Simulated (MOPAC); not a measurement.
**C2H5N (N-methylmethanimine): MNDOD**

Aim: the adiabatic ionisation energy of C2H5N (N-methylmethanimine) at MNDOD, from 2 runs. 

The results are computed with MOPAC 23.2.5.

7 further runs of the same task are left out: 1 that didn't finish, 6 set aside as unsound or not needed.

**What was measured.**

From NIST CCCBDB, for the gas: dipole moment 1.53 D.

The runs below are set against these values where they give the same quantity.

### 1 The system as given

C2H5N: 8 atoms, total charge 0, spin state singlet. SMILES: `C=NC`. All atoms were displaced at random from a relaxed shape. The run starts from this shape.

Bond lengths: C1–N2 1.236 Å, N2–C3 1.464 Å, C1–H4 1.103 Å, C1–H5 1.074 Å, C3–H6 1.103 Å, C3–H7 1.072 Å, C3–H8 1.086 Å. Angles: C1–N2–C3 118.4°, N2–C1–H4 123.8°, N2–C1–H5 118.8°, N2–C3–H6 112.1°, N2–C3–H7 109.6°, N2–C3–H8 108.2°, H4–C1–H5 117.5°, H6–C3–H7 111.1°, H6–C3–H8 109.7°, H7–C3–H8 106.0°.

### 2 A geometry optimisation at MNDOD

input.mop reads:

```
DISP GNORM=0.01 MULLIK EF BONDS CYCLES=300 MNDOD AUX(PRECISION=6) THREADS=1
C2H5N
C=NC
C     -0.709828     0.749731    -0.779573
N      0.426823     0.312866    -0.565261
C      0.624026    -0.584235     0.574782
H     -1.591829     0.490418    -0.169251
H     -0.863116     1.401650    -1.619349
H     -0.312055    -0.758033     1.132627
H      1.049250    -1.508333     0.235746
H      1.364503    -0.138033     1.232791
```

Run with:

```sh
$ mopac input.mop
```

input.out:

```text
MOPAC v23.2.5
MNDOD CALCULATION RESULTS
[...]
 *  GNORM      - EXIT WHEN GRADIENT NORM DROPS BELOW 0.010
[...]
           Empirical Formula: C2 H5 N  =     8 atoms
      MOLECULAR POINT GROUP   :   Cs
[...]
 CYCLE:     1 TIME:   0.000 TIME LEFT:  2.00D  GRAD.:   162.573 HEAT:  22.54416
[...]
 CYCLE:    32 TIME:   0.000 TIME LEFT:  2.00D  GRAD.:     0.025 HEAT:  16.44067
[...]
     SCF FIELD WAS ACHIEVED
[...]
                              SUM =         16.44067 KCAL/MOL = FINAL HEAT OF FORMATION
          TOTAL ENERGY            =       -533.40317 EV
          ELECTRONIC ENERGY       =      -1459.68755 EV
          CORE-CORE REPULSION     =        926.28438 EV
          COSMO AREA              =         87.49 SQUARE ANGSTROMS
          COSMO VOLUME            =         69.32 CUBIC ANGSTROMS
          GRADIENT NORM           =          0.02461          =       0.00870 PER ATOM
          IONIZATION POTENTIAL    =         10.660850 EV
          HOMO LUMO ENERGIES (EV) =        -10.661  1.069
          NO. OF FILLED LEVELS    =          9
          MOLECULAR WEIGHT        =         43.0682         POINT GROUP:  Cs
[...]
                             CARTESIAN COORDINATES
   1    C       -0.747039707     0.771664321    -0.808729089
   2    N        0.409115982     0.294651707    -0.526886360
   3    C        0.657899388    -0.594544561     0.590609941
   4    H       -1.693001797     0.596780534    -0.278983288
   5    H       -0.844688951     1.437666487    -1.674931946
   6    H       -0.231982785    -0.839958230     1.216818365
   7    H        1.072249641    -1.551725952     0.199000174
   8    H        1.421710259    -0.127319719     1.253615381
           Empirical Formula: C2 H5 N  =     8 atoms
      MOLECULAR POINT GROUP   :   Cs
[...]
              NET ATOMIC CHARGES AND DIPOLE CONTRIBUTIONS
  ATOM NO.   TYPE          CHARGE      No. of ELECS.   s-Pop       p-Pop
    1          C           0.101020        3.8990     1.25217     2.64681
    2          N          -0.297119        5.2971     1.70518     3.59194
    3          C           0.132660        3.8673     1.22204     2.64530
    4          H           0.018522        0.9815     0.98148
    5          H           0.051936        0.9481     0.94806
    6          H          -0.028413        1.0284     1.02841
    7          H           0.010605        0.9894     0.98940
    8          H           0.010789        0.9892     0.98921
 DIPOLE           X         Y         Z       TOTAL
 POINT-CHG.    -0.728     0.016     0.202     0.756
 HYBRID        -0.805    -0.185     0.500     0.966
 SUM           -1.534    -0.169     0.702     1.695
[...]
 * JOB ENDED NORMALLY *
[...]
```

Wall time 0.14 s (1 thread of AMD EPYC 7R43 (Zen 3), shared host).

The path in brief:

```csv
step,energy from the first frame kept (eV),largest force (eV/Å)
0,0.0000,4.9362
2,-0.1806,1.1490
4,-0.2224,0.8361
6,-0.2419,0.5118
8,-0.2509,0.4743
10,-0.2571,0.1734
12,-0.2629,0.1250
14,-0.2644,0.0263
16,-0.2646,0.0122
18,-0.2647,0.0124
20,-0.2647,0.0012
22,-0.2647,0.0010
24,-0.2647,0.0006
26,-0.2647,0.0006
28,-0.2647,0.0006
30,-0.2647,0.0006
31,-0.2647,0.0006
```

After the run. Bond lengths: C1–N2 1.282 Å, N2–C3 1.450 Å, C1–H4 1.098 Å, C1–H5 1.097 Å, C3–H6 1.115 Å, C3–H7 1.114 Å, C3–H8 1.114 Å. Angles: C1–N2–C3 123.5°, N2–C1–H4 127.7°, N2–C1–H5 118.7°, N2–C3–H6 115.5°, N2–C3–H7 108.7°, N2–C3–H8 108.6°, H4–C1–H5 113.6°, H6–C3–H7 107.8°, H6–C3–H8 107.8°, H7–C3–H8 108.3°.

### 3 The doublet cation: a structure relaxation at MNDOD

c2h5n.mop reads:

```
MNDOD GNORM=0.05 CYCLES=300 CHARGE=1 DISP UHF AUX(PRECISION=9) THREADS=1
job C2H5N

C -0.747040 1 0.771664 1 -0.808729 1
N 0.409116 1 0.294652 1 -0.526886 1
C 0.657899 1 -0.594545 1 0.590610 1
H -1.693002 1 0.596781 1 -0.278983 1
H -0.844689 1 1.437666 1 -1.674932 1
H -0.231983 1 -0.839958 1 1.216818 1
H 1.072250 1 -1.551726 1 0.199000 1
H 1.421710 1 -0.127320 1 1.253615 1
```

Run with:

```sh
$ mopac c2h5n.mop
```

c2h5n.out, cut to the lines that bear on the results:

```text
MOPAC v23.2.5
MNDOD CALCULATION RESULTS
[...]
 *  GNORM      - EXIT WHEN GRADIENT NORM DROPS BELOW 0.050
[...]
           Empirical Formula: C2 H5 N  =     8 atoms
      MOLECULAR POINT GROUP   :   Cs
[...]
 CYCLE:     1 TIME:   0.008 TIME LEFT:  2.00D  GRAD.:   127.545 HEAT:  246.4011
[...]
 CYCLE:    41 TIME:   0.000 TIME LEFT:  2.00D  GRAD.:     0.069 HEAT:  228.2670
[...]
     SCF FIELD WAS ACHIEVED
[...]
                              SUM =        228.26702 KCAL/MOL = FINAL HEAT OF FORMATION
          TOTAL ENERGY            =       -524.21769 EV
          ELECTRONIC ENERGY       =      -1437.36034 EV
          CORE-CORE REPULSION     =        913.14264 EV
          COSMO AREA              =         88.60 SQUARE ANGSTROMS
          COSMO VOLUME            =         68.48 CUBIC ANGSTROMS
          GRADIENT NORM           =          0.06928          =       0.02449 PER ATOM
          IONIZATION POTENTIAL    =         17.720434 EV
          ALPHA SOMO LUMO (EV)    =        -17.720 -6.090
          BETA  SOMO LUMO (EV)    =        -18.267 -7.677
          NO. OF ALPHA ELECTRONS  =          9
          NO. OF BETA  ELECTRONS  =          8
          MOLECULAR WEIGHT        =         43.0682         POINT GROUP:  Cs
[...]
                             CARTESIAN COORDINATES
[...]
              NET ATOMIC CHARGES AND DIPOLE CONTRIBUTIONS
  ATOM NO.   TYPE          CHARGE      No. of ELECS.   s-Pop       p-Pop
    1          C           0.298260        3.7017     1.26451     2.43723
    2          N          -0.112955        5.1130     1.54862     3.56434
    3          C           0.209598        3.7904     1.23543     2.55497
    4          H           0.166591        0.8334     0.83341
    5          H           0.171097        0.8289     0.82890
    6          H           0.094079        0.9059     0.90592
    7          H           0.085464        0.9145     0.91454
    8          H           0.087866        0.9121     0.91213
 DIPOLE           X         Y         Z       TOTAL
 POINT-CHG.    -1.194     0.734    -0.613     1.529
 HYBRID        -0.110     0.095    -0.093     0.172
 SUM           -1.303     0.829    -0.706     1.698
[...]
                    (S**2)  =    0.789048
[...]
 * JOB ENDED NORMALLY *
[...]
```

It took 0.18 s on 1 thread of AMD EPYC 7R43 (Zen 3), shared host.

Step by step:

```csv
step,energy from the first frame kept (eV),largest force (eV/Å)
0,0.0000,3.9680
2,-0.3522,4.7479
4,-0.4823,1.4730
6,-0.5331,1.9064
8,-0.6109,0.7970
10,-0.6983,0.5213
12,-0.7523,0.5894
14,-0.7778,0.2475
16,-0.7839,0.1181
18,-0.7856,0.0463
20,-0.7861,0.0254
22,-0.7862,0.0191
24,-0.7863,0.0227
26,-0.7863,0.0103
28,-0.7861,0.0326
30,-0.7864,0.0042
32,-0.7862,0.0235
34,-0.7864,0.0035
36,-0.7864,0.0013
38,-0.7864,0.0016
40,-0.7864,0.0023
```

After the run. Bond lengths: C1–N2 1.265 Å, N2–C3 1.436 Å, C1–H4 1.107 Å, C1–H5 1.106 Å, C3–H6 1.119 Å, C3–H7 1.115 Å, C3–H8 1.115 Å. Angles: C1–N2–C3 168.5°, N2–C1–H4 122.3°, N2–C1–H5 120.8°, N2–C3–H6 108.1°, N2–C3–H7 108.9°, N2–C3–H8 108.8°, H4–C1–H5 116.9°, H6–C3–H7 110.1°, H6–C3–H8 109.9°, H7–C3–H8 111.0°.

### 4 What came out

Level: MNDOD.

```
                                                               quantity           value
                                  run 1, MNDOD: total energy at the end    -19.60220 Eh
                                            run 1, MNDOD: dipole moment          1.70 D
                                              run 1, MNDOD: HOMO energy       -10.66 eV
                                              run 1, MNDOD: LUMO energy         1.07 eV
                                            run 1, MNDOD: HOMO–LUMO gap        11.73 eV
                                        run 1, MNDOD: heat of formation   16.4 kcal/mol
                                doublet cation: total energy at the end    -19.26464 Eh
                             doublet cation: HOMO energy (over α and β)       -17.72 eV
                             doublet cation: LUMO energy (over α and β)        -7.68 eV
                                      doublet cation: heat of formation  228.3 kcal/mol
                                                   doublet cation: ⟨S²⟩           0.789
adiabatic ionisation energy (to the doublet cation, no zero-point term)        9.186 eV
```

In words: The adiabatic ionisation energy (to the doublet cation, no zero-point term) is 9.19 eV (886 kJ/mol). The optimisation (run 1, MNDOD) took 31 steps and changed the energy by -0.265 eV. Experiment gives 1.53 D for the dipole moment (NIST CCCBDB), so the computed value is 0.17 D (11 %) too high. The optimisation (doublet cation) took 40 steps and changed the energy by -0.786 eV.
